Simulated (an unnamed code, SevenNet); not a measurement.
# How well does each level of theory give the TA phonon frequency at L of rock-salt NbC?

Reference value: 133 cm⁻¹ (measured, temperature not stated, no zero-point or thermal correction; as tabulated in Savrasov (1996), arXiv:cond-mat/9604125).

**Question.** What do SevenNet-0, SevenNet-l3i5, LDA, PBE, PBEsol, PBE-D3(BJ) give, and how far is each from the reference?

**Answer.** 
```
level (code)         value (cm⁻¹)  cell (Å³/atom)  difference (%)
-------------------  ------------  --------------  --------------
SevenNet-0                     79           11.43             -41
SevenNet-l3i5                 111           11.43           -16.5
LDA (unnamed code)                  122           10.85            -8.3
PBE (unnamed code)                  105           11.28             -21
PBEsol (unnamed code)               119           11.01           -10.5
PBE-D3(BJ) (unnamed code)           119           11.01           -10.5
```

Of the ranked levels LDA (-8.3 %) comes nearest. Farthest off among them: SevenNet-0 (-41 %). No ranked level lands within 5 %. All 6 levels lie below the reference.

The measured value isn't corrected to a static lattice, so vibrations enter the comparison.  PBE-D3(BJ): the dispersion coefficients are held fixed in the derivatives. Each level is taken at its own relaxed cell. Cutoffs differ between the levels. The unnamed code's density-functional and Hartree–Fock values are scalar-relativistic unless marked +SOC, with PAW data made under PBE.

Machine-learned potentials (SevenNet-0, SevenNet-l3i5) are trained on DFT data: a solid inside that data is no test of them.

Differences are worked out from the printed values.

The unnamed code is a program for electronic structure.
